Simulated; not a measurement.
**ClH₄PSi: a spread of methods and bases**

How do the results and run time of ClH₄PSi respond when the settings are drawn wide?

Method: the settings change from run to run; program: unnamed code, Gaussian basis.

## Step 1: The molecule

The geometry comes from an earlier relaxation with PBE0-D4 in a triple-zeta def2 set; it is a stationary point, not always the lowest conformer.

SMILES `P[SiH2]Cl`, 7 atoms, charge 0, spin multiplicity 1.

Atoms are counted from 1 here; the program's logs count them from 0.

Bond lengths: P1–Si2 2.245 Å, P1–H4 1.421 Å, P1–H5 1.424 Å, Si2–Cl3 2.058 Å, Si2–H6 1.483 Å, Si2–H7 1.483 Å. Angles: Si2–P1–H4 93.0°, Si2–P1–H5 91.7°, H4–P1–H5 93.3°, P1–Si2–Cl3 108.1°, P1–Si2–H6 108.9°, P1–Si2–H7 114.4°, Cl3–Si2–H6 108.3°, Cl3–Si2–H7 107.2°, H6–Si2–H7 109.7°.

## Step 2: B97/ANO-RCC-VTZP

Options: the search for lower states set to light.

Input file in.yaml:

```yaml
crystal:
  periodic: [false, false, false]
  atoms:
    - {symbol: P, position_ang: [-1.489501, 0.145015, -0.279860]}
    - {symbol: Si, position_ang: [0.627878, -0.034864, 0.444640]}
    - {symbol: Cl, position_ang: [0.826479, -1.849760, 1.394309]}
    - {symbol: H, position_ang: [-1.259124, -0.706526, -1.393657]}
    - {symbol: H, position_ang: [-1.183519, 1.325874, -1.013663]}
    - {symbol: H, position_ang: [0.890878, 1.039424, 1.432668]}
    - {symbol: H, position_ang: [1.648110, 0.012836, -0.630138]}
basis:
  gaussian: {orbitals: ANO-RCC-VTZP}
hamiltonian: {xc: {name: B97}}
scf: {lower_state_search: light}
output: {forces: true}
```

Launch:

```sh
$ dft run in.yaml --threads 2 --pin off --events-out ev --progress --plain --max-ram 4352MiB
```

Standard output, shortened:

```text
Functional definition: B97
  name "B97"
  cite "Becke, J. Chem. Phys. 107, 8554 (1997) doi:10.1063/1.475007"
[...]
      + integral(e_c_pw_opposite_spin*poly(b97_u_opposite, cos0, cos1, cos2))
1270 factors; their error is unknown
[...]
mean field -29830.68093021 eV, -1096.2573042235 hartree, gradient 2.5e-5 eV, S^2 0.000000; 0 other end points of the search recorded, 0 dependent functions left out
[...]
reference -29830.68096552 eV, -1096.2573055212 hartree; 25, 25 occupied and 133, 133 virtual orbitals, 1270 factors
Total energy: -29830.68096552 eV, -1096.2573055212 hartree
Relativity: scalar
Atom 0 at    -1.489501     0.145015    -0.279860 Å, force    -0.193280     0.030215    -0.099694 eV/Å
Atom 1 at     0.627878    -0.034864     0.444640 Å, force     0.191336     0.261419    -0.056620 eV/Å
Atom 2 at     0.826479    -1.849760     1.394309 Å, force     0.049908    -0.284460     0.158168 eV/Å
Atom 3 at    -1.259124    -0.706526    -1.393657 Å, force    -0.023472     0.001943    -0.004297 eV/Å
Atom 4 at    -1.183519     1.325874    -1.013663 Å, force    -0.022139     0.004679    -0.004882 eV/Å
Atom 5 at     0.890878     1.039424     1.432668 Å, force     0.005211    -0.016138    -0.012168 eV/Å
Atom 6 at     1.648110     0.012836    -0.630138 Å, force    -0.007565     0.002342     0.019492 eV/Å
Dipole moment:     0.015645     0.238336    -0.220434 e Å
```

Wall time 13 s (2 threads of Arm Neoverse V1, shared host); peak memory 0.48 GiB.

Largest force 0.329 eV/Å, dipole 1.56 D.

## Step 3: B3LYP/def2-mTZVP

Set apart from the defaults: charge -1, multiplicity 2, atoms shaken by 0.08 Å, density fitting with def2-universal-jkfit.

Input file in.yaml:

```yaml
crystal:
  periodic: [false, false, false]
  atoms:
    - {symbol: P, position_ang: [-1.513788, 0.201968, -0.370018]}
    - {symbol: Si, position_ang: [0.697923, -0.132467, 0.525634]}
    - {symbol: Cl, position_ang: [0.773165, -1.773894, 1.383833]}
    - {symbol: H, position_ang: [-1.249727, -0.680340, -1.475154]}
    - {symbol: H, position_ang: [-1.181849, 1.257718, -0.944918]}
    - {symbol: H, position_ang: [0.916654, 1.146978, 1.374661]}
    - {symbol: H, position_ang: [1.547185, -0.154216, -0.496567]}
basis:
  gaussian: {orbitals: def2-mTZVP, fitting: {mean_field: def2-universal-jkfit}}
total_charge: -1
magnetization: {spin_polarized: true, initial_magnetization: 1}
hamiltonian: {xc: {name: B3LYP}}
output: {forces: true}
```

Launched as before.

Standard output, shortened:

```text
Functional definition: B3LYP
  name "B3LYP"
  cite "Stephens, Devlin, Chabalowski & Frisch, J. Phys. Chem. 98, 11623 (1994) doi:10.1021/j100096a001"
  cite "Becke, Phys. Rev. A 38, 3098 (1988) doi:10.1103/PhysRevA.38.3098"
  cite "Lee, Yang & Parr, Phys. Rev. B 37, 785 (1988) doi:10.1103/PhysRevB.37.785"
  cite "Vosko, Wilk & Nusair, Can. J. Phys. 58, 1200 (1980) doi:10.1139/p80-159"
[...]
456 factors; integrals over basis functions are off by at most 6.8e-1 eV
[...]
mean field -29754.25568935 eV, -1093.4487284248 hartree, gradient 1.6e-5 eV, S^2 0.752769; 8 other end points of the search recorded, 0 dependent functions left out
[...]
reference -29754.25594649 eV, -1093.4487378743 hartree; 26, 25 occupied and 52, 53 virtual orbitals, 456 factors
Total energy: -29754.25594649 eV, -1093.4487378743 hartree
Atom 0 at    -1.513788     0.201968    -0.370018 Å, force    -3.045930    -5.171316     2.344210 eV/Å
Atom 1 at     0.697923    -0.132467     0.525634 Å, force    -1.190738     7.700020    -0.162689 eV/Å
Atom 2 at     0.773165    -1.773894     1.383833 Å, force    -0.227342    -6.295235     3.470655 eV/Å
Atom 3 at    -1.249727    -0.680340    -1.475154 Å, force    -0.177544     0.231293    -0.057981 eV/Å
Atom 4 at    -1.181849     1.257718    -0.944918 Å, force     1.784305     4.449109    -2.534339 eV/Å
Atom 5 at     0.916654     1.146978     1.374661 Å, force     0.068817    -0.929052    -0.186644 eV/Å
Atom 6 at     1.547185    -0.154216    -0.496567 Å, force     2.788432     0.015181    -2.873212 eV/Å
Dipole moment:     0.256401    -0.430926     0.151481 e Å
```

It took 4 s on 2 threads of Arm Neoverse V1, shared host.

Largest force 7.793 eV/Å, ⟨S²⟩ 0.753.

## Step 4: CAM-B3LYP/cc-pVDZ

Options: coordinates scaled by 1.05, relativity set to none.

Input file in.yaml:

```yaml
crystal:
  periodic: [false, false, false]
  atoms:
    - {symbol: P, position_ang: [-1.563976, 0.152266, -0.293853]}
    - {symbol: Si, position_ang: [0.659272, -0.036607, 0.466872]}
    - {symbol: Cl, position_ang: [0.867803, -1.942248, 1.464024]}
    - {symbol: H, position_ang: [-1.322080, -0.741852, -1.463340]}
    - {symbol: H, position_ang: [-1.242695, 1.392167, -1.064346]}
    - {symbol: H, position_ang: [0.935421, 1.091395, 1.504302]}
    - {symbol: H, position_ang: [1.730515, 0.013478, -0.661644]}
basis:
  gaussian: {orbitals: cc-pVDZ}
hamiltonian: {xc: {name: CAM-B3LYP}, pseudopotentials: {relativity: none}}
output: {forces: true}
```

Launched as before.

Standard output, shortened:

```text
Functional definition: CAM-B3LYP
  name "CAM-B3LYP"
  cite "Yanai, Tew & Handy, Chem. Phys. Lett. 393, 51 (2004) doi:10.1016/j.cplett.2004.06.011"
  cite "Iikura, Tsuneda, Yanai & Hirao, J. Chem. Phys. 115, 3540 (2001) doi:10.1063/1.1383587"
  cite "Becke, Phys. Rev. A 38, 3098 (1988) doi:10.1103/PhysRevA.38.3098"
  cite "Lee, Yang & Parr, Phys. Rev. B 37, 785 (1988) doi:10.1103/PhysRevB.37.785"
  cite "Vosko, Wilk & Nusair, Can. J. Phys. 58, 1200 (1980) doi:10.1139/p80-159"
[...]
  # Exact exchange under (alpha + beta erf(omega r))/r, Becke's under what is left of 1/r.
[...]
742 factors; integrals over basis functions are off by at most 1.2e-3 eV
264 factors; integrals over basis functions are off by at most 1.4e-5 eV
[...]
mean field -29755.71204501 eV, -1093.5022485080 hartree, gradient 1.8e-5 eV, S^2 0.000000; 0 other end points of the search recorded, 0 dependent functions left out
[...]
reference -29755.71216774 eV, -1093.5022530183 hartree; 25, 25 occupied and 49, 49 virtual orbitals, 742 factors
Total energy: -29755.71216774 eV, -1093.5022530183 hartree
Atom 0 at    -1.563976     0.152266    -0.293853 Å, force     1.273495     0.125474    -1.098190 eV/Å
Atom 1 at     0.659272    -0.036607     0.466872 Å, force     0.139602     0.068752     0.056881 eV/Å
Atom 2 at     0.867803    -1.942248     1.464024 Å, force    -0.106334     0.965450    -0.497348 eV/Å
Atom 3 at    -1.322080    -0.741852    -1.463340 Å, force    -0.162963     0.688130     0.871145 eV/Å
Atom 4 at    -1.242695     1.392167    -1.064346 Å, force    -0.203909    -0.933235     0.560032 eV/Å
Atom 5 at     0.935421     1.091395     1.504302 Å, force    -0.185543    -0.836995    -0.690496 eV/Å
Atom 6 at     1.730515     0.013478    -0.661644 Å, force    -0.754346    -0.077577     0.797976 eV/Å
Dipole moment:     0.000415     0.339547    -0.287089 e Å
```

It took 1.7 s on 2 threads of Arm Neoverse V1, shared host.

Largest force 1.686 eV/Å, dipole 2.14 D.

## Step 5: revPBE0/def2-mTZVPP

This run has charge -1, multiplicity 2, D3(BJ) with three-body dispersion, the search for lower states set to light.

Input file in.yaml:

```yaml
crystal:
  periodic: [false, false, false]
  atoms:
    - {symbol: P, position_ang: [-1.489501, 0.145015, -0.279860]}
    - {symbol: Si, position_ang: [0.627878, -0.034864, 0.444640]}
    - {symbol: Cl, position_ang: [0.826479, -1.849760, 1.394309]}
    - {symbol: H, position_ang: [-1.259124, -0.706526, -1.393657]}
    - {symbol: H, position_ang: [-1.183519, 1.325874, -1.013663]}
    - {symbol: H, position_ang: [0.890878, 1.039424, 1.432668]}
    - {symbol: H, position_ang: [1.648110, 0.012836, -0.630138]}
basis:
  gaussian: {orbitals: def2-mTZVPP}
total_charge: -1
magnetization: {spin_polarized: true, initial_magnetization: 1}
hamiltonian: {xc: {name: revPBE0}, dispersion: d3bjatm}
scf: {lower_state_search: light}
output: {forces: true}
```

Launched as before.

Standard output, shortened:

```text
Functional definition: revPBE0
  name "revPBE0"
  cite "Zhang & Yang, Phys. Rev. Lett. 80, 890 (1998) doi:10.1103/PhysRevLett.80.890"
  cite "Adamo & Barone, J. Chem. Phys. 110, 6158 (1999) doi:10.1063/1.478522"
  cite "Perdew, Burke & Ernzerhof, Phys. Rev. Lett. 77, 3865 (1996) doi:10.1103/PhysRevLett.77.3865"
[...]
941 factors; integrals over basis functions are off by at most 9.4e-4 eV
[...]
mean field -29749.48448787 eV, -1093.2733900044 hartree, gradient 1.1e-6 eV, S^2 0.753130; 5 other end points of the search recorded, 0 dependent functions left out
[...]
reference -29749.48452487 eV, -1093.2733913640 hartree; 26, 25 occupied and 75, 76 virtual orbitals, 941 factors
Total energy: -29749.86413528 eV, -1093.2873417892 hartree
Atom 0 at    -1.489501     0.145015    -0.279860 Å, force     0.121463     0.082845     0.265275 eV/Å
Atom 1 at     0.627878    -0.034864     0.444640 Å, force     0.445181     3.228735    -0.923273 eV/Å
Atom 2 at     0.826479    -1.849760     1.394309 Å, force    -0.035778    -2.642947     1.219254 eV/Å
Atom 3 at    -1.259124    -0.706526    -1.393657 Å, force    -0.261422    -0.174462    -0.433966 eV/Å
Atom 4 at    -1.183519     1.325874    -1.013663 Å, force    -0.483754    -0.175705    -0.348382 eV/Å
Atom 5 at     0.890878     1.039424     1.432668 Å, force     0.151283    -0.194616     0.277579 eV/Å
Atom 6 at     1.648110     0.012836    -0.630138 Å, force     0.063027    -0.123851    -0.056486 eV/Å
Dipole moment:    -0.149634    -0.188083    -0.130304 e Å
```

Run time: 9 s. Hardware: 2 threads of Arm Neoverse V1, shared host.

Largest force 3.388 eV/Å, ⟨S²⟩ 0.753.

## Step 6: wB97/cc-pVTZ-DK

Set apart from the defaults: multiplicity 3, density fitting with def2-universal-jkfit, finite nuclei, the search for lower states set to full.

in.yaml: that of step 5 with these lines changed.

```diff
@@ -11,7 +11,5 @@
 basis:
-  gaussian: {orbitals: def2-mTZVPP}
-total_charge: -1
-magnetization: {spin_polarized: true, initial_magnetization: 1}
-hamiltonian: {xc: {name: revPBE0}, dispersion: d3bjatm}
-scf: {lower_state_search: light}
-output: {forces: true}
+  gaussian: {orbitals: cc-pVTZ-DK, fitting: {mean_field: def2-universal-jkfit}, nuclear_model: gaussian}
+magnetization: {spin_polarized: true, initial_magnetization: 2}
+hamiltonian: {xc: {name: wB97}}
+scf: {lower_state_search: full}
```

The command is unchanged.

Standard output, shortened:

```text
Functional definition: wB97
  name "wB97"
  cite "Chai & Head-Gordon, J. Chem. Phys. 128, 084106 (2008) doi:10.1063/1.2834918"
  cite "Becke, J. Chem. Phys. 107, 8554 (1997) doi:10.1063/1.475007"
[...]
  # The coefficients of nought are those of the uniform gas.
[...]
      + integral(e_c_pw_opposite_spin*poly(b97_u_opposite, 1, cos1, cos2, cos3, cos4))
456 factors; integrals over basis functions are off by at most 1.1e0 eV
456 factors; integrals over basis functions are off by at most 6.5e-5 eV
[...]
mean field -29828.12660287 eV, -1096.1634344252 hartree, gradient 6.7e-6 eV, S^2 2.008794; 13 other end points of the search recorded, 0 dependent functions left out
reference -29828.12659552 eV, -1096.1634341549 hartree; 26, 24 occupied and 132, 134 virtual orbitals, 456 factors
Total energy: -29828.12659552 eV, -1096.1634341549 hartree
Relativity: scalar
```

It took 71 s on 2 threads of Arm Neoverse V1, shared host; peak memory 0.52 GiB.

⟨S²⟩ 2.009.

## Step 7: B97M-V/aug-cc-pVTZ

This run has multiplicity 3, the search for lower states set to off.

in.yaml: that of step 6 with these lines changed.

```diff
@@ -11,5 +11,5 @@
 basis:
-  gaussian: {orbitals: cc-pVTZ-DK, fitting: {mean_field: def2-universal-jkfit}, nuclear_model: gaussian}
+  gaussian: {orbitals: aug-cc-pVTZ}
 magnetization: {spin_polarized: true, initial_magnetization: 2}
-hamiltonian: {xc: {name: wB97}}
-scf: {lower_state_search: full}
+hamiltonian: {xc: {name: B97M-V}}
+scf: {lower_state_search: off}
```

Same command.

Standard output, shortened:

```text
Functional definition: B97M-V
  name "B97M-V"
  cite "Mardirossian & Head-Gordon, J. Chem. Phys. 142, 074111 (2015) doi:10.1063/1.4907719"
  cite "Becke, J. Chem. Phys. 107, 8554 (1997) doi:10.1063/1.475007"
  cite "Vydrov & Van Voorhis, J. Chem. Phys. 133, 244103 (2010) doi:10.1063/1.3521275"
  # Of w^i u^j: cxij and so on, Table III.
[...]
  gx(w, u) = cx00 + cx01*u + cx02*u^2 + (cx10 + cx11*u)*w
  gss(w, u) = css00 + css02*u^2 + css10*w + (css32*w^3 + css42*w^4)*u^2
  gos(w, u) = cos00 + cos01*u + cos03*u^3 + cos10*w + cos32*w^3*u^2
[...]
      + integral(e_c_pw_mod_opposite_spin*gos(b97_w_opposite, b97_u_opposite)) + vv10(b, c)
[...]
1265 factors; their error is unknown
[...]
mean field -29743.81704710 eV, -1093.0651153974 hartree, gradient 2.8e-6 eV, S^2 2.005965; 0 other end points of the search recorded, 0 dependent functions left out
reference -29743.81715090 eV, -1093.0651192123 hartree; 26, 24 occupied and 216, 218 virtual orbitals, 1265 factors
Total energy: -29743.81715090 eV, -1093.0651192123 hartree
Checks for a lower state left out: stability, starts, cluster_reference, orbital_swaps, neighbouring_geometries, increment
```

Wall time 21 s (2 threads of Arm Neoverse V1, shared host); peak memory 0.41 GiB.

⟨S²⟩ 2.006.

## Step 8: wPBEh/STO-3G

in.yaml: that of step 7 with these lines changed.

```diff
@@ -11,5 +11,3 @@
 basis:
-  gaussian: {orbitals: aug-cc-pVTZ}
-magnetization: {spin_polarized: true, initial_magnetization: 2}
-hamiltonian: {xc: {name: B97M-V}}
-scf: {lower_state_search: off}
+  gaussian: {orbitals: STO-3G}
+hamiltonian: {xc: {name: wPBEh}}
```

The command is unchanged.

Standard output, shortened:

```text
Functional definition: wPBEh
  name "wPBEh"
  cite "Heyd, Scuseria & Ernzerhof, J. Chem. Phys. 118, 8207 (2003) doi:10.1063/1.1564060"
  cite "Krukau, Vydrov, Izmaylov & Scuseria, J. Chem. Phys. 125, 224106 (2006) doi:10.1063/1.2404663"
  cite "Heyd & Scuseria, J. Chem. Phys. 120, 7274 (2004) doi:10.1063/1.1668634"
  cite "Ernzerhof & Perdew, J. Chem. Phys. 109, 3313 (1998) doi:10.1063/1.476928"
  cite "Perdew, Burke & Ernzerhof, Phys. Rev. Lett. 77, 3865 (1996) doi:10.1103/PhysRevLett.77.3865"
  parent pbe
[...]
342 factors; integrals over basis functions are off by at most 2.9e-5 eV
57 factors; integrals over basis functions are off by at most 2.1e-7 eV
[...]
mean field -29413.76521121 eV, -1080.9359341459 hartree, gradient 2.6e-5 eV, S^2 0.000000; 0 other end points of the search recorded, 0 dependent functions left out
reference -29413.76523036 eV, -1080.9359348497 hartree; 25, 25 occupied and 6, 6 virtual orbitals, 342 factors
Total energy: -29413.76523036 eV, -1080.9359348497 hartree
```

It took 0.55 s on 2 threads of Arm Neoverse V1, shared host.

## Step 9: SPW92/pcseg-2

Options: coordinates scaled by 1.25.

Input file in.yaml:

```yaml
crystal:
  periodic: [false, false, false]
  atoms:
    - {symbol: P, position_ang: [-1.861876, 0.181269, -0.349825]}
    - {symbol: Si, position_ang: [0.784847, -0.043580, 0.555800]}
    - {symbol: Cl, position_ang: [1.033099, -2.312200, 1.742886]}
    - {symbol: H, position_ang: [-1.573905, -0.883157, -1.742072]}
    - {symbol: H, position_ang: [-1.479399, 1.657342, -1.267078]}
    - {symbol: H, position_ang: [1.113597, 1.299280, 1.790835]}
    - {symbol: H, position_ang: [2.060137, 0.016045, -0.787672]}
basis:
  gaussian: {orbitals: pcseg-2}
hamiltonian: {xc: {name: SPW92}}
```

Same command.

Standard output:

```text
Functional definition: SPW92
  name "SPW92"
  cite "Dirac, Proc. Camb. Phil. Soc. 26, 376 (1930) doi:10.1017/S0305004100016108"
  cite "Slater, Phys. Rev. 81, 385 (1951) doi:10.1103/PhysRev.81.385"
  cite "Perdew & Wang, Phys. Rev. B 45, 13244 (1992) doi:10.1103/PhysRevB.45.13244"
  exchange = slater_x
  correlation = pw_c
1000 factors; their error is unknown
mean field evaluation 1: about -29644.0953 eV, gradient 1.8e1 eV
mean field evaluation 2: about -29640.3636 eV, gradient 4.0e1 eV
mean field evaluation 4: about -29645.0622 eV, gradient 2.5e0 eV
mean field evaluation 8: about -29645.0347 eV, gradient 2.8e-1 eV
mean field evaluation 16: about -29645.0348 eV, gradient 4.9e-5 eV
mean field -29645.03483665 eV, -1089.4349361204 hartree, gradient 4.9e-5 eV, S^2 0.000000; 0 other end points of the search recorded, 0 dependent functions left out
reference -29645.03488703 eV, -1089.4349379719 hartree; 25, 25 occupied and 133, 133 virtual orbitals, 1000 factors
Total energy: -29645.03488703 eV, -1089.4349379719 hartree
```

Wall time 0.9 s (2 threads of Arm Neoverse V1, shared host).

## Step 10: r2SCAN50/def2-SVP

Options: multiplicity 3, density fitting with cc-pVTZ-jkfit, finite nuclei, a point charge of -1.00 e beside it, D3(BJ) dispersion.

Input file in.yaml:

```yaml
crystal:
  periodic: [false, false, false]
  atoms:
    - {symbol: P, position_ang: [-1.489501, 0.145015, -0.279860]}
    - {symbol: Si, position_ang: [0.627878, -0.034864, 0.444640]}
    - {symbol: Cl, position_ang: [0.826479, -1.849760, 1.394309]}
    - {symbol: H, position_ang: [-1.259124, -0.706526, -1.393657]}
    - {symbol: H, position_ang: [-1.183519, 1.325874, -1.013663]}
    - {symbol: H, position_ang: [0.890878, 1.039424, 1.432668]}
    - {symbol: H, position_ang: [1.648110, 0.012836, -0.630138]}
basis:
  gaussian: {orbitals: def2-SVP, fitting: {mean_field: cc-pVTZ-jkfit}, nuclear_model: gaussian, point_charges: [{charge: -1.00, position_ang: [4.496, 0.332, 0.874]}]}
magnetization: {spin_polarized: true, initial_magnetization: 2}
hamiltonian: {xc: {name: r2SCAN50}, dispersion: d3bj}
```

The command is unchanged.

Standard output, shortened:

```text
Warning: the engine holds no damping parameters fitted to this dispersion correction and functional, so the run takes those fitted to r2scan50 beside the three-body term, which d3bj leaves out (hamiltonian.dispersion, under Limitations)
Functional definition: r2SCAN50
  name "r2SCAN50"
  cite "Bursch, Neugebauer, Ehlert & Grimme, J. Chem. Phys. 156, 134105 (2022) doi:10.1063/5.0086040"
  cite "Furness, Kaplan, Ning, Perdew & Sun, J. Phys. Chem. Lett. 11, 8208 (2020) doi:10.1021/acs.jpclett.0c02405"
  cite "Furness, Kaplan, Ning, Perdew & Sun, J. Phys. Chem. Lett. 11, 9248 (2020) doi:10.1021/acs.jpclett.0c03077"
  parent r2scan
[...]
483 factors; integrals over basis functions are off by at most 9.1e-2 eV
[...]
mean field -29737.69532455 eV, -1092.8401462433 hartree, gradient 8.7e-6 eV, S^2 2.009521; 2 other end points of the search recorded, 0 dependent functions left out
reference -29737.69533026 eV, -1092.8401464532 hartree; 26, 24 occupied and 48, 50 virtual orbitals, 483 factors
Total energy: -29737.76156484 eV, -1092.8425805292 hartree
```

It took 7.5 s on 2 threads of Arm Neoverse V1, shared host.

⟨S²⟩ 2.010.

## Step 11: The runs in one table

| level | charge | multiplicity | geometry | functions | energy (eV) | time |
| --- | --- | --- | --- | --- | --- | --- |
| B97/ANO-RCC-VTZP | 0 | 1 | relaxed | 158 | -29830.681 | 13 s |
| B3LYP/def2-mTZVP | -1 | 2 | shaken | 78 | -29754.256 | 4 s |
| CAM-B3LYP/cc-pVDZ | 0 | 1 | scaled | 74 | -29755.712 | 1.7 s |
| revPBE0/def2-mTZVPP | -1 | 2 | relaxed | 101 | -29749.864 | 9 s |
| wB97/cc-pVTZ-DK | 0 | 3 | relaxed | 158 | -29828.127 | 71 s |
| B97M-V/aug-cc-pVTZ | 0 | 3 | relaxed | 242 | -29743.817 | 21 s |
| wPBEh/STO-3G | 0 | 1 | relaxed | 31 | -29413.765 | 0.55 s |
| SPW92/pcseg-2 | 0 | 1 | scaled | 158 | -29645.035 | 0.9 s |
| r2SCAN50/def2-SVP | 0 | 3 | relaxed, point charge | 74 | -29737.762 | 7.5 s |

## Step 12: Outcome

```
                                         quantity                  value
                                             runs                      9
                                         quickest   wPBEh/STO-3G, 0.55 s
                                          slowest  wB97/cc-pVTZ-DK, 71 s
spread of total energies, same state and geometry               416.9 eV
```

In words: wB97/cc-pVTZ-DK took 128 times as long as wPBEh/STO-3G. The jobs differ in tasks and options as well as level. The totals spread over 417 eV; they can't be compared across methods or bases. Some of these runs are scalar-relativistic and others not, which shifts the totals of all-electron atoms past neon by eV; core potentials, where a basis has them, take the core out of the total altogether. At the PBE0-D4/def2-TZVP geometry and in the same state, runs without warnings or point charges leave forces up to 0.33 eV/Å (B97/ANO-RCC-VTZP), against 1.7 eV/Å where the atoms were moved.
